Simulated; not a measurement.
Results of r²SCAN (PAW) for 1T (CdI2-type) SnS₂.

Numerical settings: plane-wave cutoff 560 eV, 12×12×6 k mesh (along the axes of the cell as run), Fermi–Dirac smearing 0.01 eV, scalar-relativistic PAW data made under PBE.

Cell (relaxed at this level):

```
SnS2
1.0
    1.83662    -3.18112     0.00000
    1.83662     3.18112     0.00000
    0.00000     0.00000     6.27190
Sn S
1 2
Direct
  0.00000   0.00000   0.00000
  0.33333   0.66667   0.23309
  0.66667   0.33333   0.76691
```

**Question.** Estimate the bulk modulus B0, band gap, smallest direct gap on the k points sampled and direct gap at Γ that the calculation returns.

**Answer.** 
bulk modulus B0: 11.7 GPa
band gap: 1.89 eV
smallest direct gap on the k points sampled: 2.22 eV
direct gap at Γ: 2.63 eV

Measured, for comparison: band gap 2.18 eV (temperature not stated, not corrected to a static lattice, indirect; as tabulated in Gonzalez and Oleynik (2016), arXiv:1609.04381).

Note: for a layered or molecular solid the relaxed cell lies over 5 % above the published volume, where the minimum can be shallow; the cell comes from a level without a dispersion term, which matters for the spacing of layers, chains or molecules; the bulk modulus comes from volumes at which shape and atoms were relaxed.

Spin–orbit coupling is not included.

The program is a first-principles code.
